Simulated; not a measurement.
# CHAl (singlet): B2PLYP, RKS PBE0, RPA-PBE over vertical spin and charge gaps and displaced geometries, cc-pVDZ

Aim: run CHAl (singlet) with these functionals over vertical spin and charge gaps and displaced geometries, and hold them against the top wave-function level at the same points.

The runs use an electronic-structure code, Gaussian basis; cc-pVDZ, all electrons in the functionals, frozen cores in the correlation of double hybrids and RPA.

Plan: B2PLYP, RKS PBE0, RPA-PBE, at charge 0, singlet; charge 0, triplet; charge 1, doublet; displaced geometry v1; displaced geometry v2 (not every functional at every point).

26 further runs of the same task are left out: 9 for a known fault of the program, 7 that didn't finish, 10 set aside as unsound or not needed.

## 1. What is computed

The geometry is a PBE0/def2-TZVP stationary point (not a proven minimum).

3 atoms, charge 0, spin multiplicity 1.

Atoms are counted from 1 here; the program's logs count them from 0.

Bond lengths: Al1–C2 1.924 Å, Al1–H3 1.591 Å. Angles: C2–Al1–H3 180.0°.

No dispersion term is added.

The geometry shown and the zero of energy belong to the point charge 0, singlet. The yardstick, UCCSD(T), and other wave-function levels (R restricted, U unrestricted, valence and pair active spaces) come from earlier runs.

## 2. B2PLYP, charge 0, singlet

in.yaml reads:

```yaml
crystal:
  periodic: [false, false, false]
  atoms:
    - {symbol: Al, position_ang: [0.000000, 0.000000, 0.110806]}
    - {symbol: C, position_ang: [0.000000, 0.000000, -1.812723]}
    - {symbol: H, position_ang: [0.000000, 0.000000, 1.701917]}
basis:
  gaussian: {orbitals: cc-pVDZ}
magnetization: {spin_polarized: true, initial_magnetization: 0}
hamiltonian: {xc: {name: B2PLYP}}
correlation: {electrons: outside_noble_gas}
```

Started as:

```sh
dft run in.yaml --threads 1 --pin off --events-out ev --progress --plain --max-ram 2393MiB
```

The log of the run:

```text
Functional definition: B2PLYP
  name "B2PLYP"
  cite "Grimme, J. Chem. Phys. 124, 034108 (2006) doi:10.1063/1.2148954"
  cite "Becke, Phys. Rev. A 38, 3098 (1988) doi:10.1103/PhysRevA.38.3098"
  cite "Lee, Yang & Parr, Phys. Rev. B 37, 785 (1988) doi:10.1103/PhysRevB.37.785"
  parameter a = 0.53
  parameter c = 0.27
  exchange = (1 - a)*b88_x + a*exact_x
  correlation = (1 - c)*lyp_c + c*(mp2_os + mp2_ss)
357 factors; integrals over basis functions are off by at most 1.0e-3 eV
mean field evaluation 1: about -7634.9355 eV, gradient 1.6e1 eV
mean field evaluation 2: about -7634.9561 eV, gradient 1.6e1 eV
mean field evaluation 4: about -7636.8444 eV, gradient 1.6e0 eV
mean field evaluation 8: about -7636.8818 eV, gradient 1.3e-1 eV
mean field evaluation 16: about -7636.8826 eV, gradient 1.1e-5 eV
mean field evaluation 32: about -7636.9807 eV, gradient 6.6e-1 eV
mean field evaluation 64: about -7636.8826 eV, gradient 7.0e-4 eV
mean field evaluation 96: about -7637.6845 eV, gradient 1.8e0 eV
mean field -7637.81585197 eV, -280.6845554623 hartree, gradient 2.4e-6 eV, S^2 1.005293; 9 other end points of the search recorded, 0 dependent functions left out
6 core orbitals not correlated: weight in the atoms' cores, before any rotation towards them, 1.000 or more for the frozen orbitals, at most 0.000 for the correlated occupied ones
reference -7637.81597324 eV, -280.6845599191 hartree; 4, 4 occupied and 27, 27 virtual orbitals, 357 factors
second order -5.36715467 eV of doubles, -0.00000000 eV of singles
Total energy: -7639.26510501 eV, -280.7378145291 hartree
```

Wall time 3.8 s (1 thread of Arm Neoverse V2, shared host).

From the report: ⟨S²⟩ of the determinant 1.005 (pure singlet: 0.00). The determinant is far from a pure spin state, so its energy mixes those of several spin states (harmless only where they are near-degenerate, as at dissociation).

## 3. B2PLYP, charge 0, triplet

Changes to in.yaml since step 2:

```diff
@@ -8,3 +8,3 @@
   gaussian: {orbitals: cc-pVDZ}
-magnetization: {spin_polarized: true, initial_magnetization: 0}
+magnetization: {spin_polarized: true, initial_magnetization: 2}
 hamiltonian: {xc: {name: B2PLYP}}
```

The command is unchanged.

The log of the run:

```text
Functional definition: B2PLYP
  name "B2PLYP"
  cite "Grimme, J. Chem. Phys. 124, 034108 (2006) doi:10.1063/1.2148954"
  cite "Becke, Phys. Rev. A 38, 3098 (1988) doi:10.1103/PhysRevA.38.3098"
  cite "Lee, Yang & Parr, Phys. Rev. B 37, 785 (1988) doi:10.1103/PhysRevB.37.785"
  parameter a = 0.53
  parameter c = 0.27
  exchange = (1 - a)*b88_x + a*exact_x
  correlation = (1 - c)*lyp_c + c*(mp2_os + mp2_ss)
357 factors; integrals over basis functions are off by at most 1.0e-3 eV
mean field evaluation 1: about -7636.1076 eV, gradient 1.7e1 eV
mean field evaluation 2: about -7636.1346 eV, gradient 1.7e1 eV
mean field evaluation 4: about -7638.0864 eV, gradient 1.9e0 eV
mean field evaluation 8: about -7638.1227 eV, gradient 8.8e-2 eV
mean field evaluation 16: about -7638.1234 eV, gradient 2.3e-3 eV
mean field evaluation 32: about -7637.8460 eV, gradient 1.5e0 eV
mean field -7638.12343928 eV, -280.6958590874 hartree, gradient 2.4e-6 eV, S^2 2.004437; 4 other end points of the search recorded, 0 dependent functions left out
6 core orbitals not correlated: weight in the atoms' cores, before any rotation towards them, 1.000 or more for the frozen orbitals, at most 0.000 for the correlated occupied ones
reference -7638.12356237 eV, -280.6958636109 hartree; 5, 3 occupied and 26, 28 virtual orbitals, 357 factors
second order -5.30770897 eV of doubles, -0.00000000 eV of singles
Total energy: -7639.55664379 eV, -280.7485283818 hartree
```

Wall time 1.4 s (1 thread of Arm Neoverse V2, shared host).

From the report: ⟨S²⟩ of the determinant 2.004 (pure triplet: 2.00).

From charge 0, singlet: -28.1 kJ/mol.

## 4. B2PLYP, charge 1, doublet

Changes to in.yaml since step 3:

```diff
@@ -8,3 +8,4 @@
   gaussian: {orbitals: cc-pVDZ}
-magnetization: {spin_polarized: true, initial_magnetization: 2}
+total_charge: 1
+magnetization: {spin_polarized: true, initial_magnetization: 1}
 hamiltonian: {xc: {name: B2PLYP}}
```

The command is unchanged.

The log of the run:

```text
Functional definition: B2PLYP
  name "B2PLYP"
  cite "Grimme, J. Chem. Phys. 124, 034108 (2006) doi:10.1063/1.2148954"
  cite "Becke, Phys. Rev. A 38, 3098 (1988) doi:10.1103/PhysRevA.38.3098"
  cite "Lee, Yang & Parr, Phys. Rev. B 37, 785 (1988) doi:10.1103/PhysRevB.37.785"
  parameter a = 0.53
  parameter c = 0.27
  exchange = (1 - a)*b88_x + a*exact_x
  correlation = (1 - c)*lyp_c + c*(mp2_os + mp2_ss)
357 factors; integrals over basis functions are off by at most 1.0e-3 eV
mean field evaluation 1: about -7628.1653 eV, gradient 1.5e1 eV
mean field evaluation 2: about -7628.1976 eV, gradient 1.5e1 eV
mean field evaluation 4: about -7629.8222 eV, gradient 9.5e-1 eV
mean field evaluation 8: about -7629.8337 eV, gradient 1.7e-2 eV
mean field evaluation 16: about -7629.8337 eV, gradient 7.7e-5 eV
mean field evaluation 32: about -7629.6635 eV, gradient 2.1e0 eV
mean field evaluation 64: about -7630.0074 eV, gradient 1.1e0 eV
mean field -7630.22367303 eV, -280.4055480326 hartree, gradient 4.8e-6 eV, S^2 1.498359; 6 other end points of the search recorded, 0 dependent functions left out
6 core orbitals not correlated: weight in the atoms' cores, before any rotation towards them, 1.000 or more for the frozen orbitals, at most 0.000 for the correlated occupied ones
reference -7630.22379873 eV, -280.4055526518 hartree; 4, 3 occupied and 27, 28 virtual orbitals, 357 factors
second order -3.51353247 eV of doubles, -0.00000000 eV of singles
Total energy: -7631.17245249 eV, -280.4404150347 hartree
```

It took 2.7 s on 1 thread of Arm Neoverse V2, shared host.

From the report: ⟨S²⟩ of the determinant 1.498 (pure doublet: 0.75). The determinant is far from a pure spin state, so its energy mixes those of several spin states (harmless only where they are near-degenerate, as at dissociation).

From charge 0, singlet: +780.8 kJ/mol.

## 5. B2PLYP, displaced geometry v1

in.yaml reads:

```yaml
crystal:
  periodic: [false, false, false]
  atoms:
    - {symbol: Al, position_ang: [-0.015433, -0.009008, 0.132446]}
    - {symbol: C, position_ang: [-0.016266, -0.025151, -1.802236]}
    - {symbol: H, position_ang: [0.031698, 0.034159, 1.669790]}
basis:
  gaussian: {orbitals: cc-pVDZ}
magnetization: {spin_polarized: true, initial_magnetization: 0}
hamiltonian: {xc: {name: B2PLYP}}
correlation: {electrons: outside_noble_gas}
```

The command is unchanged.

The log of the run:

```text
Functional definition: B2PLYP
  name "B2PLYP"
  cite "Grimme, J. Chem. Phys. 124, 034108 (2006) doi:10.1063/1.2148954"
  cite "Becke, Phys. Rev. A 38, 3098 (1988) doi:10.1103/PhysRevA.38.3098"
  cite "Lee, Yang & Parr, Phys. Rev. B 37, 785 (1988) doi:10.1103/PhysRevB.37.785"
  parameter a = 0.53
  parameter c = 0.27
  exchange = (1 - a)*b88_x + a*exact_x
  correlation = (1 - c)*lyp_c + c*(mp2_os + mp2_ss)
357 factors; integrals over basis functions are off by at most 1.1e-3 eV
mean field evaluation 1: about -7634.9073 eV, gradient 1.6e1 eV
mean field evaluation 2: about -7634.9277 eV, gradient 1.6e1 eV
mean field evaluation 4: about -7636.8280 eV, gradient 1.6e0 eV
mean field evaluation 8: about -7636.8647 eV, gradient 1.3e-1 eV
mean field evaluation 16: about -7636.8655 eV, gradient 4.9e-5 eV
mean field evaluation 32: about -7637.7933 eV, gradient 9.7e-5 eV
mean field evaluation 64: about -7637.7933 eV, gradient 2.3e-4 eV
mean field evaluation 96: about -7637.7912 eV, gradient 5.7e-1 eV
mean field evaluation 128: about -7637.7933 eV, gradient 1.8e-5 eV
mean field evaluation 160: about -7637.7933 eV, gradient 9.7e-10 eV
mean field evaluation 192: about -7637.7933 eV, gradient 1.1e-2 eV
mean field evaluation 224: about -7637.7933 eV, gradient 1.3e-7 eV
mean field -7637.79334447 eV, -280.6837283269 hartree, gradient 9.3e-11 eV, S^2 1.005401; 11 other end points of the search recorded, 0 dependent functions left out
6 core orbitals not correlated: weight in the atoms' cores, before any rotation towards them, 1.000 or more for the frozen orbitals, at most 0.000 for the correlated occupied ones
reference -7637.79346593 eV, -280.6837327906 hartree; 4, 4 occupied and 27, 27 virtual orbitals, 357 factors
second order -5.36514053 eV of doubles, -0.00000000 eV of singles
Total energy: -7639.24205387 eV, -280.7369674157 hartree
```

Wall time 50 s (1 thread of Arm Neoverse V2, shared host).

From the report: ⟨S²⟩ of the determinant 1.005 (pure singlet: 0.00). The determinant is far from a pure spin state, so its energy mixes those of several spin states (harmless only where they are near-degenerate, as at dissociation).

From charge 0, singlet: +2.2 kJ/mol.

## 6. B2PLYP, displaced geometry v2

in.yaml reads:

```yaml
crystal:
  periodic: [false, false, false]
  atoms:
    - {symbol: Al, position_ang: [0.084376, 0.005225, 0.105804]}
    - {symbol: C, position_ang: [-0.080498, 0.013599, -1.806132]}
    - {symbol: H, position_ang: [-0.003878, -0.018825, 1.700328]}
basis:
  gaussian: {orbitals: cc-pVDZ}
magnetization: {spin_polarized: true, initial_magnetization: 0}
hamiltonian: {xc: {name: B2PLYP}}
correlation: {electrons: outside_noble_gas}
```

Same command.

The log of the run:

```text
Functional definition: B2PLYP
  name "B2PLYP"
  cite "Grimme, J. Chem. Phys. 124, 034108 (2006) doi:10.1063/1.2148954"
  cite "Becke, Phys. Rev. A 38, 3098 (1988) doi:10.1103/PhysRevA.38.3098"
  cite "Lee, Yang & Parr, Phys. Rev. B 37, 785 (1988) doi:10.1103/PhysRevB.37.785"
  parameter a = 0.53
  parameter c = 0.27
  exchange = (1 - a)*b88_x + a*exact_x
  correlation = (1 - c)*lyp_c + c*(mp2_os + mp2_ss)
357 factors; integrals over basis functions are off by at most 9.8e-4 eV
mean field evaluation 1: about -7634.9208 eV, gradient 1.6e1 eV
mean field evaluation 2: about -7634.9415 eV, gradient 1.6e1 eV
mean field evaluation 4: about -7636.8346 eV, gradient 1.7e0 eV
mean field evaluation 8: about -7636.8727 eV, gradient 1.3e-1 eV
mean field evaluation 16: about -7636.8736 eV, gradient 5.6e-5 eV
mean field evaluation 32: about -7637.8147 eV, gradient 1.7e-6 eV
mean field evaluation 64: about -7637.8149 eV, gradient 7.2e-4 eV
mean field evaluation 96: about -7637.8147 eV, gradient 9.1e-4 eV
mean field evaluation 128: about -7637.8147 eV, gradient 3.4e-4 eV
mean field evaluation 160: about -7637.8147 eV, gradient 1.4e-1 eV
mean field evaluation 192: about -7637.7662 eV, gradient 6.2e-1 eV
mean field -7637.81487274 eV, -280.6845194762 hartree, gradient 1.4e-10 eV, S^2 1.007782; 11 other end points of the search recorded, 0 dependent functions left out
6 core orbitals not correlated: weight in the atoms' cores, before any rotation towards them, 1.000 or more for the frozen orbitals, at most 0.000 for the correlated occupied ones
reference -7637.81499455 eV, -280.6845239527 hartree; 4, 4 occupied and 27, 27 virtual orbitals, 357 factors
second order -5.36338232 eV of doubles, -0.00000000 eV of singles
Total energy: -7639.26310778 eV, -280.7377411323 hartree
```

It took 28 s on 1 thread of Arm Neoverse V2, shared host.

From the report: ⟨S²⟩ of the determinant 1.008 (pure singlet: 0.00). The determinant is far from a pure spin state, so its energy mixes those of several spin states (harmless only where they are near-degenerate, as at dissociation).

From charge 0, singlet: +0.2 kJ/mol.

## 7. RKS PBE0, charge 0, singlet

in.yaml reads:

```yaml
crystal:
  periodic: [false, false, false]
  atoms:
    - {symbol: Al, position_ang: [0.000000, 0.000000, 0.110806]}
    - {symbol: C, position_ang: [0.000000, 0.000000, -1.812723]}
    - {symbol: H, position_ang: [0.000000, 0.000000, 1.701917]}
basis:
  gaussian: {orbitals: cc-pVDZ}
hamiltonian: {xc: {name: PBE0}}
```

Same command.

The log of the run:

```text
Functional definition: PBE0
  name "PBE0"
  cite "Adamo & Barone, J. Chem. Phys. 110, 6158 (1999) doi:10.1063/1.478522"
  cite "Perdew, Burke & Ernzerhof, Phys. Rev. Lett. 77, 3865 (1996) doi:10.1103/PhysRevLett.77.3865"
  parent pbe
  parameter a = 0.25
  parameter kappa = 0.804
  parameter beta = 0.06672455060314922
  exchange = (1 - a)*pbe_x(kappa = kappa, mu = beta*pi^2/3) + a*exact_x
  correlation = pbe_c(beta = beta)
357 factors; integrals over basis functions are off by at most 1.0e-3 eV
mean field evaluation 1: about -7634.7948 eV, gradient 3.0e1 eV
mean field evaluation 2: about -7614.4597 eV, gradient 6.6e1 eV
mean field evaluation 4: about -7638.2104 eV, gradient 1.5e0 eV
mean field evaluation 8: about -7638.2212 eV, gradient 7.1e-2 eV
mean field evaluation 16: about -7638.2212 eV, gradient 2.5e-5 eV
mean field -7638.22121799 eV, -280.6994523887 hartree, gradient 2.5e-5 eV, S^2 0.000000; 0 other end points of the search recorded, 0 dependent functions left out
reference -7638.22124114 eV, -280.6994532397 hartree; 10, 10 occupied and 27, 27 virtual orbitals, 357 factors
Total energy: -7638.22124114 eV, -280.6994532397 hartree
```

Wall time 0.45 s (1 thread of Arm Neoverse V2, shared host).

## 8. RKS PBE0, displaced geometry v1

in.yaml reads:

```yaml
crystal:
  periodic: [false, false, false]
  atoms:
    - {symbol: Al, position_ang: [-0.015433, -0.009008, 0.132446]}
    - {symbol: C, position_ang: [-0.016266, -0.025151, -1.802236]}
    - {symbol: H, position_ang: [0.031698, 0.034159, 1.669790]}
basis:
  gaussian: {orbitals: cc-pVDZ}
hamiltonian: {xc: {name: PBE0}}
```

Launched as before.

The log of the run:

```text
Functional definition: PBE0
  name "PBE0"
  cite "Adamo & Barone, J. Chem. Phys. 110, 6158 (1999) doi:10.1063/1.478522"
  cite "Perdew, Burke & Ernzerhof, Phys. Rev. Lett. 77, 3865 (1996) doi:10.1103/PhysRevLett.77.3865"
  parent pbe
  parameter a = 0.25
  parameter kappa = 0.804
  parameter beta = 0.06672455060314922
  exchange = (1 - a)*pbe_x(kappa = kappa, mu = beta*pi^2/3) + a*exact_x
  correlation = pbe_c(beta = beta)
357 factors; integrals over basis functions are off by at most 1.1e-3 eV
mean field evaluation 1: about -7634.7717 eV, gradient 3.0e1 eV
mean field evaluation 2: about -7613.5479 eV, gradient 6.7e1 eV
mean field evaluation 4: about -7638.1840 eV, gradient 1.7e0 eV
mean field evaluation 8: about -7638.1970 eV, gradient 9.1e-2 eV
mean field evaluation 16: about -7638.1970 eV, gradient 4.5e-6 eV
mean field -7638.19703470 eV, -280.6985636694 hartree, gradient 4.6e-6 eV, S^2 0.000000; 1 other end points of the search recorded, 0 dependent functions left out
reference -7638.19705778 eV, -280.6985645176 hartree; 10, 10 occupied and 27, 27 virtual orbitals, 357 factors
Total energy: -7638.19705778 eV, -280.6985645176 hartree
```

It took 1.1 s on 1 thread of Arm Neoverse V2, shared host.

From charge 0, singlet: +2.3 kJ/mol.

## 9. RKS PBE0, displaced geometry v2

in.yaml reads:

```yaml
crystal:
  periodic: [false, false, false]
  atoms:
    - {symbol: Al, position_ang: [0.084376, 0.005225, 0.105804]}
    - {symbol: C, position_ang: [-0.080498, 0.013599, -1.806132]}
    - {symbol: H, position_ang: [-0.003878, -0.018825, 1.700328]}
basis:
  gaussian: {orbitals: cc-pVDZ}
hamiltonian: {xc: {name: PBE0}}
```

The command is unchanged.

The log of the run:

```text
Functional definition: PBE0
  name "PBE0"
  cite "Adamo & Barone, J. Chem. Phys. 110, 6158 (1999) doi:10.1063/1.478522"
  cite "Perdew, Burke & Ernzerhof, Phys. Rev. Lett. 77, 3865 (1996) doi:10.1103/PhysRevLett.77.3865"
  parent pbe
  parameter a = 0.25
  parameter kappa = 0.804
  parameter beta = 0.06672455060314922
  exchange = (1 - a)*pbe_x(kappa = kappa, mu = beta*pi^2/3) + a*exact_x
  correlation = pbe_c(beta = beta)
357 factors; integrals over basis functions are off by at most 9.8e-4 eV
mean field evaluation 1: about -7634.7741 eV, gradient 3.0e1 eV
mean field evaluation 2: about -7607.9581 eV, gradient 7.4e1 eV
mean field evaluation 4: about -7638.1910 eV, gradient 2.3e0 eV
mean field evaluation 8: about -7638.2146 eV, gradient 8.9e-2 eV
mean field evaluation 16: about -7638.2147 eV, gradient 6.6e-5 eV
mean field -7638.21466335 eV, -280.6992115102 hartree, gradient 7.7e-6 eV, S^2 0.000000; 1 other end points of the search recorded, 0 dependent functions left out
reference -7638.21468678 eV, -280.6992123713 hartree; 10, 10 occupied and 27, 27 virtual orbitals, 357 factors
Total energy: -7638.21468678 eV, -280.6992123713 hartree
```

Wall time 0.93 s (1 thread of Arm Neoverse V2, shared host).

From charge 0, singlet: +0.6 kJ/mol.

## 10. RPA-PBE, charge 0, singlet

in.yaml reads:

```yaml
crystal:
  periodic: [false, false, false]
  atoms:
    - {symbol: Al, position_ang: [0.000000, 0.000000, 0.110806]}
    - {symbol: C, position_ang: [0.000000, 0.000000, -1.812723]}
    - {symbol: H, position_ang: [0.000000, 0.000000, 1.701917]}
basis:
  gaussian: {orbitals: cc-pVDZ}
magnetization: {spin_polarized: true, initial_magnetization: 0}
hamiltonian: {xc: {name: PBE}}
correlation: {method: rpa, electrons: outside_noble_gas}
```

Launched as before.

The log of the run:

```text
Functional definition: PBE
  name "PBE"
  cite "Perdew, Burke & Ernzerhof, Phys. Rev. Lett. 77, 3865 (1996) doi:10.1103/PhysRevLett.77.3865"
  parent pbe
  parameter kappa = 0.804
  parameter beta = 0.06672455060314922
  exchange = pbe_x(kappa = kappa, mu = beta*pi^2/3)
  correlation = pbe_c(beta = beta)
357 factors; integrals over basis functions are off by at most 1.0e-3 eV
mean field evaluation 1: about -7631.4513 eV, gradient 2.8e1 eV
mean field evaluation 2: about -7631.4482 eV, gradient 2.8e1 eV
mean field evaluation 4: about -7636.9303 eV, gradient 7.5e0 eV
mean field evaluation 8: about -7637.6479 eV, gradient 1.6e0 eV
mean field evaluation 16: about -7637.6659 eV, gradient 2.2e-5 eV
mean field evaluation 32: about -7637.8949 eV, gradient 8.7e-1 eV
mean field evaluation 64: about -7638.4905 eV, gradient 3.2e0 eV
mean field evaluation 96: about -7638.3544 eV, gradient 5.5e0 eV
mean field evaluation 128: about -7637.6659 eV, gradient 1.4e-6 eV
mean field evaluation 160: about -7638.5759 eV, gradient 7.6e-1 eV
mean field evaluation 192: about -7616.3347 eV, gradient 2.1e1 eV
mean field -7638.58121470 eV, -280.7126820238 hartree, gradient 8.9e-7 eV, S^2 1.004266; 10 other end points of the search recorded, 0 dependent functions left out
6 core orbitals not correlated: weight in the atoms' cores, before any rotation towards them, 1.000 or more for the frozen orbitals, at most 0.000 for the correlated occupied ones
reference -7622.87364901 eV, -280.1354396319 hartree; 4, 4 occupied and 27, 27 virtual orbitals, 357 factors
Total energy: -7631.25994759 eV, -280.4436304202 hartree
```

Wall time 6.5 s (1 thread of Arm Neoverse V2, shared host).

From the report: ⟨S²⟩ of the determinant 1.004 (pure singlet: 0.00). The determinant is far from a pure spin state, so its energy mixes those of several spin states (harmless only where they are near-degenerate, as at dissociation).

## 11. RPA-PBE, charge 0, triplet

Changes to in.yaml since step 10:

```diff
@@ -8,3 +8,3 @@
   gaussian: {orbitals: cc-pVDZ}
-magnetization: {spin_polarized: true, initial_magnetization: 0}
+magnetization: {spin_polarized: true, initial_magnetization: 2}
 hamiltonian: {xc: {name: PBE}}
```

Same command.

The log of the run:

```text
Functional definition: PBE
  name "PBE"
  cite "Perdew, Burke & Ernzerhof, Phys. Rev. Lett. 77, 3865 (1996) doi:10.1103/PhysRevLett.77.3865"
  parent pbe
  parameter kappa = 0.804
  parameter beta = 0.06672455060314922
  exchange = pbe_x(kappa = kappa, mu = beta*pi^2/3)
  correlation = pbe_c(beta = beta)
357 factors; integrals over basis functions are off by at most 1.0e-3 eV
mean field evaluation 1: about -7632.9042 eV, gradient 2.8e1 eV
mean field evaluation 2: about -7632.9016 eV, gradient 2.8e1 eV
mean field evaluation 4: about -7637.5023 eV, gradient 1.0e1 eV
mean field evaluation 8: about -7638.8686 eV, gradient 2.8e-1 eV
mean field evaluation 16: about -7638.8694 eV, gradient 5.7e-6 eV
mean field evaluation 32: about -7637.3905 eV, gradient 7.8e0 eV
mean field evaluation 64: about -7618.4980 eV, gradient 2.1e1 eV
mean field -7638.86944803 eV, -280.7232744035 hartree, gradient 5.6e-6 eV, S^2 2.004322; 5 other end points of the search recorded, 0 dependent functions left out
6 core orbitals not correlated: weight in the atoms' cores, before any rotation towards them, 1.000 or more for the frozen orbitals, at most 0.000 for the correlated occupied ones
reference -7623.32256540 eV, -280.1519370048 hartree; 5, 3 occupied and 26, 28 virtual orbitals, 357 factors
Total energy: -7631.58407030 eV, -280.4555417102 hartree
```

It took 2 s on 1 thread of Arm Neoverse V2, shared host.

From the report: ⟨S²⟩ of the determinant 2.004 (pure triplet: 2.00).

From charge 0, singlet: -31.3 kJ/mol.

[end of part 1 of 2]
